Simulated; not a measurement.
CsPbBr3: computed property card

CsPbBr$_{3}$:
```
CsPbBr3
1.0
    5.76354     0.00000     0.00000
    0.00000     5.76354     0.00000
    0.00000     0.00000     5.76354
Cs Pb Br
1 1 3
Direct
  0.00000   0.00000   0.00000
  0.50000   0.50000   0.50000
  0.00000   0.50000   0.50000
  0.50000   0.50000   0.00000
  0.50000   0.00000   0.50000
```

Space group Pm-3m (No. 221), cubic perovskite; conventional cell a = 5.7635 Å, b = 5.7635 Å, c = 5.7635 Å, α = 90.00°, β = 90.00°, γ = 90.00°.

Method: LDA (plane waves, PAW). Geometry: relaxed at this level of theory. Other levels are named where they apply.

Cell and energy:

```yaml
volume_per_atom: 38.29 Å³
density: 5.03 g/cm³
Formation energy from the elements (no fitted shifts): -1.24 eV/atom
```

Electronic structure:

```yaml
band_gap: 1.15 eV (direct)
valence_band_maximum: at R
conduction_band_minimum: at R
hole_effective_mass: 0.11 mₑ (isotropic)
```

Mechanics:

```yaml
Bulk modulus (Birch–Murnaghan fit): 25.3 GPa
Pressure derivative B′: 4.7
Elastic constants (relaxed ions, GPa): C11 = 61.7, C12 = 7.1, C44 = 3.7
mechanical_stability: stable (all eigenvalues of C positive)
hill_bulk_and_shear_moduli: 25.3 and 9.4 GPa
Young's modulus: 25.2 GPa
Poisson's ratio: 0.33
debye_temperature_from_the_elastic_constants: 136 K
```

Phonons:

```yaml
Highest zone-centre frequency (without LO–TO term): 122 cm⁻¹
zone_centre_stability: unstable, softest mode 18i cm⁻¹
```

Measured values beside these (the calculation is for a static lattice, so differences also hold thermal and zero-point effects unless the basis says static lattice):

```tsv
quantity	measured	LDA	basis and source
a (Å)	5.874	5.764	high temperature; as given in Roberto L. Moreira, Anderson Dias, Journal of Physics and Chemistry of Solids (2007), arXiv:cond-mat/0703451
```

This is a known high-temperature phase of the composition, computed here at zero pressure and temperature. Symmetry was held in the LDA relaxation; phonons show weakly imaginary modes. The references are the lowest solids computed at this level, not always the standard phases. Scalar-relativistic: spin–orbit coupling is off unless named, which matters more the heavier the elements.

Potentials: the later of the program's two PAW sets.
